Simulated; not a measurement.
# CHB (singlet): one geometry, many settings, part 2 of 2

Gaussian basis; the settings change from run to run.

### 6 NEVPT2(2,3)/STO-3G

in.yaml

```yaml
crystal:
  periodic: [false, false, false]
  atoms:
    - {symbol: B, position_ang: [0.000000, 0.000000, 0.095674]}
    - {symbol: C, position_ang: [0.000000, 0.000000, -1.368483]}
    - {symbol: H, position_ang: [0.000000, 0.000000, 1.272810]}
basis:
  gaussian: {orbitals: STO-3G, point_charges: [{charge: 1.00, position_ang: [3.170, 0.036, -0.640]}]}
correlation: {method: sc_nevpt2, electrons: valence, active_space: {window: {electrons: 2, orbitals: 3}}}
output: {forces: true}
```

Run with:

```bash
> dft run in.yaml --threads 1 --pin off --events-out ev --progress --plain --max-ram 2393MiB
```

The program printed:

```text
Functional definition: HF
  name "HF"
  cite "Fock, Z. Phys. 61, 126 (1930) doi:10.1007/BF01340294"
  parent pbe
  exchange = exact_x
  correlation = 0
141 factors; integrals over basis functions are off by at most 2.8e-5 eV
mean field evaluation 1: about -1687.7434 eV, gradient 1.4e1 eV
mean field evaluation 2: about -1687.7431 eV, gradient 1.4e1 eV
mean field evaluation 4: about -1688.6644 eV, gradient 1.8e0 eV
mean field evaluation 8: about -1688.7012 eV, gradient 1.6e-2 eV
mean field evaluation 16: about -1688.5069 eV, gradient 5.0e-1 eV
mean field evaluation 32: about -1688.3144 eV, gradient 8.6e-3 eV
mean field -1688.70123359 eV, -62.0586256917 hartree, gradient 1.4e-6 eV, S^2 0.000000; 6 other end points of the search recorded, 0 dependent functions left out; unrestricted orbitals would lower it
reference -1688.70123359 eV, -62.0586256917 hartree; 6, 6 occupied and 5, 5 virtual orbitals, 141 factors
state -1689.98315260 eV, -62.1057353463 hartree
state -1689.98315260 eV, -62.1057353463 hartree; corrected -1691.35325833 eV, -62.1560858030 hartree
the calculation of the forces begins
Total energy: -1691.35325833 eV, -62.1560858030 hartree
Atom 0 at     0.000000     0.000000     0.095674 Å, force    -0.067776    -0.000770     1.250686 eV/Å
Atom 1 at     0.000000     0.000000    -1.368483 Å, force     0.247576     0.002812    -0.667242 eV/Å
Atom 2 at     0.000000     0.000000     1.272810 Å, force    -0.070601    -0.000802    -0.468218 eV/Å
Dipole moment:    -0.074407    -0.000845     0.328882 e Å
```

It took 0.12 s on 1 thread of Arm Neoverse V2, shared host.

From the report: 9 determinants; active occupations 1.78, 0.12, 0.10.

### 7 CASSCF(4,9)/def2-SVP

in.yaml

```yaml
crystal:
  periodic: [false, false, false]
  atoms:
    - {symbol: B, position_ang: [0.000000, 0.000000, 0.095674]}
    - {symbol: C, position_ang: [0.000000, 0.000000, -1.368483]}
    - {symbol: H, position_ang: [0.000000, 0.000000, 1.272810]}
basis:
  gaussian: {orbitals: def2-SVP}
correlation: {active_space: {window: {electrons: 4, orbitals: 9}}}
accuracy: high
scf: {lower_state_search: off}
```

Same command.

The program printed:

```text
Functional definition: HF
  name "HF"
  cite "Fock, Z. Phys. 61, 126 (1930) doi:10.1007/BF01340294"
  parent pbe
  exchange = exact_x
  correlation = 0
these checks for a lower state are left out or cut short: stability, starts, cluster_reference, orbital_swaps, neighbouring_geometries, increment
653 factors; integrals over basis functions are off by at most 3.5e-9 eV
mean field evaluation 1: about -1709.1253 eV, gradient 1.3e1 eV
mean field evaluation 2: about -1709.1273 eV, gradient 1.3e1 eV
mean field evaluation 4: about -1709.9476 eV, gradient 1.8e0 eV
mean field evaluation 8: about -1709.9740 eV, gradient 3.5e-4 eV
mean field -1709.97404388 eV, -62.8403870504 hartree, gradient 1.1e-8 eV, S^2 0.000000; 0 other end points of the search recorded, 0 dependent functions left out
reference -1709.97404388 eV, -62.8403870504 hartree; 6, 6 occupied and 27, 27 virtual orbitals, 653 factors
state -1712.24987293 eV, -62.9240222254 hartree
Total energy: -1712.24987293 eV, -62.9240222254 hartree
Checks for a lower state left out: stability, starts, cluster_reference, orbital_swaps, neighbouring_geometries, increment
```

Wall time 1.5 s (1 thread of Arm Neoverse V2, shared host).

From the report: 1,296 determinants; active occupations 1.93, 1.62, 0.33, 0.07, 0.03, 0.01, 0.00, 0.00, 0.00.

### 8 CCSD on RHF/cc-pVTZ

Edit in.yaml of step 7 so:

```diff
@@ -7,5 +7,4 @@
 basis:
-  gaussian: {orbitals: def2-SVP}
-correlation: {active_space: {window: {electrons: 4, orbitals: 9}}}
-accuracy: high
-scf: {lower_state_search: off}
+  gaussian: {orbitals: cc-pVTZ}
+magnetization: {spin_polarized: false}
+correlation: {method: ccsd, electrons: all}
```

Launched as before.

The program printed:

```text
Functional definition: HF
  name "HF"
  cite "Fock, Z. Phys. 61, 126 (1930) doi:10.1007/BF01340294"
  parent pbe
  exchange = exact_x
  correlation = 0
430 factors; integrals over basis functions are off by at most 1.4e-3 eV
mean field evaluation 1: about -1711.0730 eV, gradient 1.4e1 eV
mean field evaluation 2: about -1711.0725 eV, gradient 1.4e1 eV
mean field evaluation 4: about -1711.9482 eV, gradient 2.0e0 eV
mean field evaluation 8: about -1711.9771 eV, gradient 3.6e-4 eV
mean field evaluation 16: about -1711.9737 eV, gradient 5.5e-1 eV
mean field evaluation 32: about -1711.9771 eV, gradient 7.4e-4 eV
mean field evaluation 64: about -1698.3996 eV, gradient 1.7e1 eV
mean field evaluation 96: about -1711.9771 eV, gradient 9.8e-3 eV
mean field -1711.97705824 eV, -62.9139964704 hartree, gradient 1.3e-6 eV, S^2 0.000000; 6 other end points of the search recorded, 0 dependent functions left out; unrestricted orbitals would lower it
mean field evaluation 128: about -1713.0637 eV, gradient 8.1e-1 eV
determinant -1711.97705824 eV, -62.9139964704 hartree, with singles and doubles -1719.03212465 eV, -63.1732653790 hartree
determinant -1708.26989899 eV, -62.7777608811 hartree, with singles and doubles -1716.63150349 eV, -63.0850441785 hartree
unrestricted determinant -1713.10339304 eV, -62.9553885111 hartree, S^2 1.0108
reference -1711.97705824 eV, -62.9139964704 hartree; 6, 6 occupied and 68, 68 virtual orbitals, 430 factors
second order -6.00837645 eV of doubles, -0.00000000 eV of singles
cycle   1  -6.93581550 eV  change   -6.2e-1 eV  update   2.1e-2
cycle   2  -6.95172229 eV  change   -1.6e-2 eV  update   4.5e-3
cycle   3  -6.95192331 eV  change   -2.0e-4 eV  update   2.1e-3
cycle   4  -6.95298672 eV  change   -1.1e-3 eV  update   1.3e-3
cycle   5  -6.95385613 eV  change   -8.7e-4 eV  update   9.4e-4
cycle   6  -6.95441585 eV  change   -5.6e-4 eV  update   5.8e-4
cycle   7  -6.95480334 eV  change   -3.9e-4 eV  update   2.4e-4
cycle   8  -6.95484094 eV  change   -3.8e-5 eV  update   1.0e-4
cycle   9  -6.95477096 eV  change    7.0e-5 eV  update   5.7e-5
cycle  10  -6.95473379 eV  change    3.7e-5 eV  update   3.0e-5
cycle  11  -6.95471431 eV  change    1.9e-5 eV  update   1.3e-5
cycle  12  -6.95471087 eV  change    3.4e-6 eV  update   4.5e-6
Total energy: -1718.93176911 eV, -63.1695773808 hartree
```

Wall time 1.5 s (1 thread of Arm Neoverse V2, shared host).

From the report: correlation -6.9547 eV; T1 0.013; largest double amplitude 0.11.

### 9 BCCD/def2-mTZVP

Edit in.yaml of step 8 so:

```diff
@@ -7,4 +7,7 @@
 basis:
-  gaussian: {orbitals: cc-pVTZ}
-magnetization: {spin_polarized: false}
-correlation: {method: ccsd, electrons: all}
+  gaussian: {orbitals: def2-mTZVP}
+magnetization: {spin_polarized: true, initial_magnetization: 0}
+hamiltonian: {xc: {name: PBE0}}
+correlation: {method: bccd, electrons: outside_noble_gas}
+scf: {omitted_lower_state_checks: [cluster_reference]}
+output: {forces: true}
```

Launched as before.

The program printed:

```text
Functional definition: PBE0
  name "PBE0"
  cite "Adamo & Barone, J. Chem. Phys. 110, 6158 (1999) doi:10.1063/1.478522"
  cite "Perdew, Burke & Ernzerhof, Phys. Rev. Lett. 77, 3865 (1996) doi:10.1103/PhysRevLett.77.3865"
  parent pbe
  parameter a = 0.25
  parameter kappa = 0.804
  parameter beta = 0.06672455060314922
  exchange = (1 - a)*pbe_x(kappa = kappa, mu = beta*pi^2/3) + a*exact_x
  correlation = pbe_c(beta = beta)
these checks for a lower state are left out or cut short: cluster_reference
387 factors; integrals over basis functions are off by at most 9.4e-4 eV
mean field evaluation 1: about -1718.6165 eV, gradient 1.5e1 eV
mean field evaluation 2: about -1718.6062 eV, gradient 1.5e1 eV
mean field evaluation 4: about -1719.9265 eV, gradient 2.9e0 eV
mean field evaluation 8: about -1719.9863 eV, gradient 1.6e-2 eV
mean field evaluation 16: about -1720.1430 eV, gradient 1.0e0 eV
mean field evaluation 32: about -1720.9115 eV, gradient 4.1e-1 eV
mean field evaluation 64: about -1720.7479 eV, gradient 9.3e-1 eV
mean field -1720.91312652 eV, -63.2423909228 hartree, gradient 1.6e-6 eV, S^2 1.002127; 7 other end points of the search recorded, 0 dependent functions left out
2 core orbitals not correlated: weight in the atoms' cores, before any rotation towards them, 1.000 or more for the frozen orbitals, at most 0.000 for the correlated occupied ones
reference -1712.68055332 eV, -62.9398494378 hartree; 4, 4 occupied and 35, 35 virtual orbitals, 387 factors
second order -4.26285903 eV of doubles, -0.13649738 eV of singles
cycle   1  -4.77599193 eV  change   -3.8e-1 eV  update   6.0e-2
cycle   2  -4.96795800 eV  change   -1.9e-1 eV  update   2.5e-2
cycle   3  -5.01095563 eV  change   -4.3e-2 eV  update   1.4e-2
cycle   4  -5.01651280 eV  change   -5.6e-3 eV  update   9.8e-3
cycle   5  -5.02471163 eV  change   -8.2e-3 eV  update   7.7e-3
cycle   6  -5.03520253 eV  change   -1.0e-2 eV  update   5.1e-3
cycle   7  -5.03932218 eV  change   -4.1e-3 eV  update   1.9e-3
cycle   8  -5.03969070 eV  change   -3.7e-4 eV  update   5.9e-4
cycle   9  -5.03975693 eV  change   -6.6e-5 eV  update   2.0e-4
cycle  10  -5.03976045 eV  change   -3.5e-6 eV  update   7.8e-5
cycle  11  -5.03977230 eV  change   -1.2e-5 eV  update   3.0e-5
cycle  12  -5.03977172 eV  change    5.8e-7 eV  update   1.0e-5
cycle  13  -5.03976889 eV  change    2.8e-6 eV  update   4.2e-6
cycle  14  -5.03976704 eV  change    1.9e-6 eV  update   1.5e-6
cycle  15  -5.03976647 eV  change    5.7e-7 eV  update   5.8e-7
cycle  16  -5.03976644 eV  change    2.7e-8 eV  update   2.8e-7
cycle  17  -5.03976638 eV  change    6.2e-8 eV  update   1.6e-7
WARN: the results are in doubt because among natural orbitals full CI differs from the method by +0.503 eV
the calculation of the forces begins
Total energy: -1717.72031969 eV, -63.1250574361 hartree
Atom 0 at     0.000000     0.000000     0.095674 Å, force     0.000000     0.000000    -0.479158 eV/Å
Atom 1 at     0.000000     0.000000    -1.368483 Å, force     0.000000     0.000000     0.583739 eV/Å
Atom 2 at     0.000000     0.000000     1.272810 Å, force    -0.000000     0.000000    -0.104581 eV/Å
Dipole moment:    -0.000000    -0.000000     0.598642 e Å
In doubt: among natural orbitals full CI differs from the method by +0.503 eV
Checks for a lower state left out: cluster_reference
```

Wall time 4 s (1 thread of Arm Neoverse V2, shared host).

From the report: ⟨S²⟩ of the determinant 1.002 (pure singlet: 0.00); correlation -5.0398 eV; largest double amplitude 0.14. The determinant of BCCD (⟨S²⟩ 1.00) is far from a pure spin state, so its energy mixes those of several spin states; that is harmless only where they are near-degenerate. Mind the lines of doubt at the end of the log.

### 10 All runs side by side

 † marks a result that the program doubts.

```tsv
level	correlated	functions	energy (eV)	time
HF/def2-mTZVP		41	-1712.8789	0.69 s
MP2 on RHF/def2-mTZVP	valence	41	-1716.2654	0.15 s
BCCD on RHF/def2-mTZVP	valence	41	-1717.1722	1.1 s
CCSDT/STO-3G (on PBE orbitals)	outside noble gas	11	-1691.9675	1.5 s
NEVPT2(2,3)/STO-3G (beside a point charge)	valence	11	-1691.3533	0.12 s
CASSCF(4,9)/def2-SVP		33	-1712.2499	1.5 s
CCSD on RHF/cc-pVTZ	all	74	-1718.9318	1.5 s
BCCD/def2-mTZVP (on PBE0 orbitals) †	outside noble gas	41	-1717.7203	4 s
```

### 11 Outcome

This closing draws on all 2 parts.

```
quantity                                               value
    runs                                                   8
quickest  NEVPT2(2,3)/STO-3G (beside a point charge), 0.12 s
 slowest           BCCD/def2-mTZVP (on PBE0 orbitals) †, 4 s
```

Total energies in different bases, with other cores or another treatment of relativity can't be set against each other. BCCD/def2-mTZVP (on PBE0 orbitals) † took 33 times as long as NEVPT2(2,3)/STO-3G (beside a point charge); the jobs differ in more than the method.
